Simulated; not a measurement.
Rock-salt LiF, relaxed (plane waves) with several semilocal functionals. Each gives its own volume and its own bulk modulus:

| level | V0 (Å³/atom) | bulk modulus B0 (GPa) | ln V0 | ln B0 |
|---|---|---|---|---|
| LDA | 7.465 | 86.76 | 2.0102 | 4.4631 |
| PBEsol-D3(BJ) | 7.722 | 79.12 | 2.0441 | 4.3710 |
| rVV10 | 8.187 | 73.76 | 2.1025 | 4.3008 |
| PBE | 8.414 | 67.13 | 2.1299 | 4.2066 |
| BLYP | 8.511 | 66.19 | 2.1414 | 4.1925 |
| revPBE | 8.892 | 58.52 | 2.1852 | 4.0694 |

Problem. Fit a straight line to ln B0 against ln V0. What does it predict for PBE-D4, whose volume is 8.269 Å³/atom?

Solution. With x = ln V0 and y = ln B0: means 2.10222 and 4.26723; Σ(Δx Δy) = -0.04507, Σ(Δx²) = 0.02103, so the slope is -2.14. At x = 2.1125 the line gives y = 4.26723 + (-2.14) × (2.1125 − 2.10222) = 4.2452, or 69.77 GPa. The run with PBE-D4 gives 69.71 GPa, -0.1 % from the line. The rows used scatter about it by up to 3.5 %, while the largest value lies 48 % above the smallest. For comparison, PBE's own equation of state has B′ = 4.2, the slope −d ln B/d ln V at a fixed functional; the two needn't agree, since functionals also differ at one volume.

Measured: 76.3 GPa (measured, 0 K value with the zero-point phonon effect removed; as tabulated in Mejia-Rodriguez and Trickey (2018), arXiv:1807.09216).

The program's density-functional and Hartree–Fock values are scalar-relativistic unless marked +SOC, with PAW data made under PBE.

The program is a quantum-chemistry and plane-wave code.
